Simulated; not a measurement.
# BSiH4 (doublet): inputs that go wrong at distance B1–H4 along a hydrogen transfer = 1.300 Å

2 inputs are run for BSiH4 (doublet) as typed; the log has to tell whether the result can be used and what must change.

Method: the settings change from run to run; program: unnamed code, Gaussian basis.

5 further runs of the same task are left out: 4 that didn't finish, 1 set aside as unsound or not needed.

### 1 What is computed

The geometry derives from fragments relaxed apart (PBE0/def2-TZVP) and kept rigid, so it is no stationary point. A hydrogen atom is moved between rigid fragments.

6 atoms, charge 0, spin multiplicity 2.

Atoms are counted from 1 here; the program's logs count them from 0.

Bond lengths: B1–H2 1.193 Å, B1–H3 1.193 Å, B1–H4 1.300 Å, Si5–H6 1.532 Å. Angles: H2–B1–H3 120.0°, H2–B1–H4 120.0°, H3–B1–H4 120.0°.

### 2 Input 1

The input, in.yaml:

```yaml
crystal:
  periodic: [false, false, false]
  atoms:
    - {symbol: B, position_ang: [-2.299800, 0.034738, 0.000000]}
    - {symbol: H, position_ang: [-2.896533, 1.068310, 0.000000]}
    - {symbol: H, position_ang: [-2.896534, -0.998833, 0.000000]}
    - {symbol: H, position_ang: [-0.999800, 0.034738, 0.000000]}
    - {symbol: Si, position_ang: [1.076200, 0.034738, 0.000000]}
    - {symbol: H, position_ang: [1.472634, -1.444775, 0.000000]}
basis:
  gaussian: {orbitals: cc-pVDZ}
magnetization: {spin_polarized: false, initial_magnetization: 1}
correlation: {method: sc_nevpt2, electrons: valence}
```

On the command line:

```
> dft run in.yaml --threads 1 --pin off --events-out ev --progress --plain --max-ram 2393MiB
```

The program printed:

```text
Error: this correlation method needs an active space: name one as the reference
```

Run time: 0.03 s. Hardware: 1 thread of Arm Neoverse N1, shared host.

What is wrong: The run was refused. This method needs an active space and has none. To mend it, add an active_space block.

### 3 Input 2

The input, in.yaml:

```yaml
crystal:
  periodic: [false, false, false]
  atoms:
    - {symbol: B, position_ang: [-4.345932, 0.065644, 0.000000]}
    - {symbol: H, position_ang: [-5.473578, 2.018785, 0.000000]}
    - {symbol: H, position_ang: [-5.473580, -1.887495, 0.000000]}
    - {symbol: H, position_ang: [-1.889322, 0.065644, 0.000000]}
    - {symbol: Si, position_ang: [2.033695, 0.065644, 0.000000]}
    - {symbol: H, position_ang: [2.782836, -2.730191, 0.000000]}
basis:
  gaussian: {orbitals: cc-pVDZ}
magnetization: {spin_polarized: false, initial_magnetization: 1}
correlation: {method: mp2, electrons: outside_noble_gas}
```

Launched as before.

The program printed (excerpt; [...] marks lines left out):

```text
Functional definition: HF
  name "HF"
  cite "Fock, Z. Phys. 61, 126 (1930) doi:10.1007/BF01340294"
  parent pbe
[...]
493 factors; integrals over basis functions are off by at most 1.8e-3 eV
[...]
mean field -8577.78020655 eV, -315.2276083625 hartree, gradient 8.4e-6 eV, S^2 0.750000; 15 other end points of the search recorded, 0 dependent functions left out
[...]
unrestricted determinant -8582.20422411 eV, -315.3901880090 hartree, S^2 3.2922
6 core orbitals not correlated: weight in the atoms' cores, before any rotation towards them, 1.000 or more for the frozen orbitals, at most 0.000 for the correlated occupied ones
reference -8577.78020655 eV, -315.2276083625 hartree; 6, 5 occupied and 40, 41 virtual orbitals, 493 factors
second order -5.82726817 eV of doubles, -0.06765191 eV of singles
Total energy: -8583.67512664 eV, -315.4442426799 hartree
```

Run time: 4.3 s. Hardware: 1 thread of Arm Neoverse N1, shared host.

Diagnosis: The run converged, which proves nothing about the input. The coordinates are scaled by the bohr-ångström factor. The shortest distance is 2.26 Å, against 1.19 Å in the geometry of step 1. Its energy belongs to another geometry. To mend it, restore the coordinates in ångström.

### 4 Summary

```
input                level      ended                                                   cause    time
    1  'sc_nevpt2'/cc-pVDZ    refused          this method needs an active space and has none  0.03 s
    2  MP2 on ROHF/cc-pVDZ  converged  the coordinates are scaled by the bohr-ångström factor   4.3 s
```

1 refused, 1 converged. The input that converges on a wrong geometry or spin is the dangerous one: no error points at it, so geometry and ⟨S²⟩ have to be checked.
